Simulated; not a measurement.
**AlPH3+ (singlet): one geometry, many settings**

Aim: run AlPH3+ (singlet) at one geometry under a spread of methods and options, and see what each costs and gives.

The runs use an electronic-structure code, Gaussian basis; the settings change from run to run.

21 further runs of the same task are left out: 7 that didn't finish, 14 set aside as unsound or not needed.

## (1) The geometry

The geometry is a PBE0/def2-TZVP stationary point (not a proven minimum) of the parent state, kept for this charge and spin.

5 atoms, charge 1, spin multiplicity 1.

Atoms are counted from 1 here; the program's logs count them from 0.

Bond lengths: Al1–P2 2.345 Å, Al1–H3 1.606 Å, P2–H4 1.424 Å, P2–H5 1.419 Å. Angles: P2–Al1–H3 115.6°, Al1–P2–H4 91.6°, Al1–P2–H5 95.5°, H4–P2–H5 94.5°.

Geometry (Å):

```xyz
5
charge 1, multiplicity 1
Al    0.0423   -0.1196    1.2542
P    -0.0905    0.0684   -1.0795
H    -0.0527    1.2620    2.0668
H     1.0351    0.9397   -1.1140
H     0.6648   -1.1014   -1.3537
```

## (2) CCSD(T) on RHF/6-31++G**

Contents of in.yaml:

```yaml
crystal:
  periodic: [false, false, false]
  atoms:
    - {symbol: Al, position_ang: [0.042298, -0.119616, 1.254150]}
    - {symbol: P, position_ang: [-0.090450, 0.068392, -1.079457]}
    - {symbol: H, position_ang: [-0.052697, 1.261982, 2.066825]}
    - {symbol: H, position_ang: [1.035122, 0.939745, -1.114035]}
    - {symbol: H, position_ang: [0.664801, -1.101382, -1.353659]}
basis:
  gaussian: {orbitals: "6-31++G**", fitting: {mean_field: def2-universal-jkfit}}
total_charge: 1
magnetization: {spin_polarized: false}
correlation: {method: ccsd_t, electrons: outside_noble_gas}
```

Launch:

```bash
> dft run in.yaml --threads 1 --pin off --events-out ev --progress --plain --max-ram 2393MiB
```

The program printed, shortened:

```text
Functional definition: HF
  name "HF"
  cite "Fock, Z. Phys. 61, 126 (1930) doi:10.1007/BF01340294"
  parent pbe
[...]
310 factors; integrals over basis functions are off by at most 3.8e-1 eV
[...]
mean field -15893.36195398 eV, -584.0702789012 hartree, gradient 9.1e-7 eV, S^2 0.000000; 0 other end points of the search recorded, 0 dependent functions left out; unrestricted orbitals would lower it
[...]
10 core orbitals not correlated: weight in the atoms' cores, before any rotation towards them, 1.000 or more for the frozen orbitals, at most 0.000 for the correlated occupied ones
reference -15893.36195398 eV, -584.0702789012 hartree; 5, 5 occupied and 49, 49 virtual orbitals, 310 factors
second order -4.44899575 eV of doubles, -0.00000000 eV of singles
cycle   1  -5.07976481 eV  change   -6.3e-1 eV  update   7.7e-2
[...]
cycle  12  -5.39583821 eV  change    1.7e-6 eV  update   8.5e-6
perturbative correction -0.18221089 eV, -0.0066961266 hartree
Total energy: -15898.94000308 eV, -584.2752684247 hartree
```

Run time: 0.69 s. Hardware: 1 thread of Arm Neoverse V1, shared host.

From the report: correlation -5.5780 eV; T1 0.024; largest double amplitude 0.09.

## (3) BCCD on UHF/cc-pVDZ

Changes to in.yaml since step 2:

```diff
@@ -9,5 +9,6 @@
 basis:
-  gaussian: {orbitals: "6-31++G**", fitting: {mean_field: def2-universal-jkfit}}
+  gaussian: {orbitals: cc-pVDZ}
 total_charge: 1
-magnetization: {spin_polarized: false}
-correlation: {method: ccsd_t, electrons: outside_noble_gas}
+magnetization: {spin_polarized: true, initial_magnetization: 0}
+correlation: {method: bccd, electrons: valence, diis_vectors: 2}
+output: {forces: true}
```

The command is unchanged.

The program printed, shortened:

```text
Functional definition: HF
  name "HF"
  cite "Fock, Z. Phys. 61, 126 (1930) doi:10.1007/BF01340294"
  parent pbe
[...]
503 factors; integrals over basis functions are off by at most 1.2e-3 eV
[...]
mean field -15894.22955833 eV, -584.1021627728 hartree, gradient 1.7e-6 eV, S^2 0.210529; 6 other end points of the search recorded, 0 dependent functions left out
determinant -15894.22955833 eV, -584.1021627728 hartree, with singles and doubles -15899.87638843 eV, -584.3096799517 hartree
determinant -15892.06090686 eV, -584.0224663013 hartree, with singles and doubles -15897.72151939 eV, -584.2304899749 hartree
determinant -15890.84374362 eV, -583.9777363772 hartree, with singles and doubles -15896.18291935 eV, -584.1739474663 hartree
10 core orbitals not correlated: weight in the atoms' cores, before any rotation towards them, 1.000 or more for the frozen orbitals, at most 0.000 for the correlated occupied ones
reference -15894.22955833 eV, -584.1021627728 hartree; 5, 5 occupied and 36, 36 virtual orbitals, 503 factors
second order -4.52369961 eV of doubles, -0.00000000 eV of singles
cycle   1  -5.66427932 eV  change   -1.7e-2 eV  update   2.5e-2
[...]
cycle  27  -5.65922119 eV  change    1.4e-7 eV  update   1.8e-7
[...]
Total energy: -15899.88877952 eV, -584.3101353155 hartree
Atom 0 at     0.042298    -0.119616     1.254150 Å, force     0.050473     1.606222    -0.452071 eV/Å
Atom 1 at    -0.090450     0.068392    -1.079457 Å, force    -0.230934    -0.798730    -0.125143 eV/Å
Atom 2 at    -0.052697     1.261982     2.066825 Å, force    -0.018307    -0.734133     0.606933 eV/Å
Atom 3 at     1.035122     0.939745    -1.114035 Å, force     0.213750     0.114321     0.314445 eV/Å
Atom 4 at     0.664801    -1.101382    -1.353659 Å, force    -0.014982    -0.187680    -0.344164 eV/Å
Dipole moment:     0.144202    -0.402117     0.795679 e Å
```

Wall time 7.5 s (1 thread of Arm Neoverse V1, shared host).

From the report: ⟨S²⟩ of the determinant 0.211 (pure singlet: 0.00); correlation -5.6592 eV; largest double amplitude 0.09.

## (4) CCSDT on UHF/STO-3G

Changes to in.yaml since step 3:

```diff
@@ -9,6 +9,6 @@
 basis:
-  gaussian: {orbitals: cc-pVDZ}
+  gaussian: {orbitals: STO-3G}
 total_charge: 1
 magnetization: {spin_polarized: true, initial_magnetization: 0}
-correlation: {method: bccd, electrons: valence, diis_vectors: 2}
+correlation: {method: ccsdt, electrons: outside_noble_gas}
 output: {forces: true}
```

Launched as before.

The program printed, shortened:

```text
Functional definition: HF
  name "HF"
  cite "Fock, Z. Phys. 61, 126 (1930) doi:10.1007/BF01340294"
  parent pbe
[...]
354 factors; integrals over basis functions are off by at most 2.7e-8 eV
[...]
mean field -15713.67925455 eV, -577.4670614903 hartree, gradient 1.5e-6 eV, S^2 0.410820; 8 other end points of the search recorded, 0 dependent functions left out
determinant -15713.67925455 eV, -577.4670614903 hartree, with singles and doubles -15716.47371286 eV, -577.5697559390 hartree
determinant -15710.69195417 eV, -577.3572802261 hartree, with singles and doubles -15713.97552624 eV, -577.4779492742 hartree
determinant -15713.57836361 eV, -577.4633538168 hartree, with singles and doubles -15716.51440179 eV, -577.5712512297 hartree
determinant -15713.67925455 eV, -577.4670614903 hartree, with singles and doubles -15716.49554655 eV, -577.5705583124 hartree
[...]
reference -15713.57836361 eV, -577.4633538168 hartree; 5, 5 occupied and 6, 6 virtual orbitals, 354 factors
second order -1.95972103 eV of doubles, -0.00000000 eV of singles
cycle   1  -2.50957085 eV  change   -5.5e-1 eV  update   9.0e-2
[...]
cycle  15  -3.00455322 eV  change   -5.3e-7 eV  update   1.0e-6
[...]
Total energy: -15716.58291683 eV, -577.5737691111 hartree
Atom 0 at     0.042298    -0.119616     1.254150 Å, force    -0.066505     2.600855    -0.795349 eV/Å
Atom 1 at    -0.090450     0.068392    -1.079457 Å, force    -0.003667    -0.812319     0.923155 eV/Å
Atom 2 at    -0.052697     1.261982     2.066825 Å, force    -0.005680    -1.695875     0.035489 eV/Å
Atom 3 at     1.035122     0.939745    -1.114035 Å, force     0.106784    -0.206031     0.160110 eV/Å
Atom 4 at     0.664801    -1.101382    -1.353659 Å, force    -0.030932     0.113370    -0.323404 eV/Å
Dipole moment:     0.138321    -0.373873     0.746891 e Å
```

It took 2 s on 1 thread of Arm Neoverse V1, shared host.

From the report: ⟨S²⟩ of the determinant 0.000 (pure singlet: 0.00); correlation -3.0046 eV; T1 0.032; largest double amplitude 0.19.

## (5) MP2 on RHF/6-31++G**

Changes to in.yaml since step 4:

```diff
@@ -9,6 +9,5 @@
 basis:
-  gaussian: {orbitals: STO-3G}
+  gaussian: {orbitals: "6-31++G**"}
 total_charge: 1
-magnetization: {spin_polarized: true, initial_magnetization: 0}
-correlation: {method: ccsdt, electrons: outside_noble_gas}
-output: {forces: true}
+magnetization: {spin_polarized: false}
+correlation: {method: mp2, electrons: outside_noble_gas}
```

Same command.

The program printed:

```text
Functional definition: HF
  name "HF"
  cite "Fock, Z. Phys. 61, 126 (1930) doi:10.1007/BF01340294"
  parent pbe
  exchange = exact_x
  correlation = 0
550 factors; integrals over basis functions are off by at most 1.0e-3 eV
mean field evaluation 1: about -15891.1142 eV, gradient 2.1e1 eV
mean field evaluation 2: about -15891.1224 eV, gradient 2.1e1 eV
mean field evaluation 4: about -15893.3205 eV, gradient 1.9e0 eV
mean field evaluation 8: about -15893.3622 eV, gradient 1.0e-3 eV
mean field -15893.36222187 eV, -584.0702887458 hartree, gradient 2.2e-6 eV, S^2 0.000000; 0 other end points of the search recorded, 0 dependent functions left out; unrestricted orbitals would lower it
10 core orbitals not correlated: weight in the atoms' cores, before any rotation towards them, 1.000 or more for the frozen orbitals, at most 0.000 for the correlated occupied ones
reference -15893.36222187 eV, -584.0702887458 hartree; 5, 5 occupied and 49, 49 virtual orbitals, 550 factors
second order -4.45388993 eV of doubles, -0.00000000 eV of singles
Total energy: -15897.81611180 eV, -584.2339661819 hartree
```

Wall time 0.48 s (1 thread of Arm Neoverse V1, shared host).

## (6) BCCD(T) on UHF/cc-pVDZ

Changes to in.yaml since step 5:

```diff
@@ -9,5 +9,6 @@
 basis:
-  gaussian: {orbitals: "6-31++G**"}
+  gaussian: {orbitals: cc-pVDZ}
 total_charge: 1
-magnetization: {spin_polarized: false}
-correlation: {method: mp2, electrons: outside_noble_gas}
+magnetization: {spin_polarized: true, initial_magnetization: 0}
+correlation: {method: bccd_t, electrons: outside_noble_gas}
+output: {forces: true}
```

Launched as before.

The program printed, shortened:

```text
Functional definition: HF
  name "HF"
  cite "Fock, Z. Phys. 61, 126 (1930) doi:10.1007/BF01340294"
  parent pbe
[...]
503 factors; integrals over basis functions are off by at most 1.2e-3 eV
[...]
mean field -15894.22955833 eV, -584.1021627728 hartree, gradient 1.7e-6 eV, S^2 0.210529; 6 other end points of the search recorded, 0 dependent functions left out
determinant -15894.22955833 eV, -584.1021627728 hartree, with singles and doubles -15899.87638843 eV, -584.3096799517 hartree
determinant -15892.06090686 eV, -584.0224663013 hartree, with singles and doubles -15897.72151939 eV, -584.2304899749 hartree
determinant -15890.84374362 eV, -583.9777363772 hartree, with singles and doubles -15896.18291935 eV, -584.1739474663 hartree
10 core orbitals not correlated: weight in the atoms' cores, before any rotation towards them, 1.000 or more for the frozen orbitals, at most 0.000 for the correlated occupied ones
reference -15894.22955833 eV, -584.1021627728 hartree; 5, 5 occupied and 36, 36 virtual orbitals, 503 factors
second order -4.52369961 eV of doubles, -0.00000000 eV of singles
cycle   1  -5.66427932 eV  change   -1.7e-2 eV  update   2.5e-2
[...]
cycle  19  -5.65922120 eV  change   -1.0e-7 eV  update   1.7e-7
perturbative correction -0.20122332 eV, -0.0073948205 hartree
[...]
Total energy: -15900.09000284 eV, -584.3175301363 hartree
Atom 0 at     0.042298    -0.119616     1.254150 Å, force     0.072504     1.536333    -0.414367 eV/Å
Atom 1 at    -0.090450     0.068392    -1.079457 Å, force    -0.306818    -0.761217    -0.149934 eV/Å
Atom 2 at    -0.052697     1.261982     2.066825 Å, force    -0.031853    -0.688312     0.599221 eV/Å
Atom 3 at     1.035122     0.939745    -1.114035 Å, force     0.258468     0.140852     0.315096 eV/Å
Atom 4 at     0.664801    -1.101382    -1.353659 Å, force     0.007699    -0.227657    -0.350016 eV/Å
Dipole moment:     0.137453    -0.389471     0.760882 e Å
```

It took 8 s on 1 thread of Arm Neoverse V1, shared host.

From the report: ⟨S²⟩ of the determinant 0.211 (pure singlet: 0.00); correlation -5.8604 eV; largest double amplitude 0.09.

## (7) The runs in one table

```
                   level         correlated  functions  energy (eV)    time
CCSD(T) on RHF/6-31++G**  outside noble gas         64  -15898.9400  0.69 s
     BCCD on UHF/cc-pVDZ            valence         51  -15899.8888   7.5 s
     CCSDT on UHF/STO-3G  outside noble gas         21  -15716.5829     2 s
    MP2 on RHF/6-31++G**  outside noble gas         64  -15897.8161  0.48 s
  BCCD(T) on UHF/cc-pVDZ  outside noble gas         51  -15900.0900     8 s
```

## (8) Summary of results

| quantity | value |
| --- | --- |
| runs | 5 |
| quickest | MP2 on RHF/6-31++G**, 0.48 s |
| slowest | BCCD(T) on UHF/cc-pVDZ, 8 s |

In words: Total energies in different bases, with other cores or another treatment of relativity can't be set against each other. BCCD(T) on UHF/cc-pVDZ took 17 times as long as MP2 on RHF/6-31++G**; the jobs differ in more than the method.
